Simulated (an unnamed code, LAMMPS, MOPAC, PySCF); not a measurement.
# How well does each level of theory give the lattice constant a of cubic BN?

Reference value: 3.593 Å (measured, corrected for zero-point motion; as tabulated in Goldzak et al. (2022), arXiv:2208.04865).

| level (code) | value (Å) | error (%) |
|---|---|---|
| ExTeP BN.extep (LAMMPS) | 3.557 | -1.00 |
| AM1 semi-empirical Hartree-Fock (MOPAC) | 3.656 | +1.75 |
| PBE (unnamed code) | 3.625 | +0.89 |
| rVV10 (unnamed code) | 3.638 | +1.25 |
| CCSD(T) (PySCF) | 3.602 ± 0.02 | +0.25 |

Of the ranked levels CCSD(T) (+0.25 %) comes nearest. Farthest off among them: AM1 semi-empirical Hartree-Fock (MOPAC) (+1.75 %). Of the ranked levels only CCSD(T) lands within 0.5 %.

A ± on a computed value is a rough bar: the spread of its extrapolation, a floor set from checks against published values, or a statistical error. AM1 semi-empirical Hartree-Fock (MOPAC): the method was fitted mainly to molecules. AM1 semi-empirical Hartree-Fock (MOPAC): the run uses a supercell at the zone centre in place of a k mesh. The unnamed code's density-functional and Hartree–Fock values are scalar-relativistic unless marked +SOC, with PAW data made under PBE.

Empirical potentials (ExTeP BN.extep) are fitted to chosen data: where that held the value shown, agreement is built in, and what lay outside the fit can be far off.

Differences are worked out from the printed values.

The unnamed code is a first-principles code.
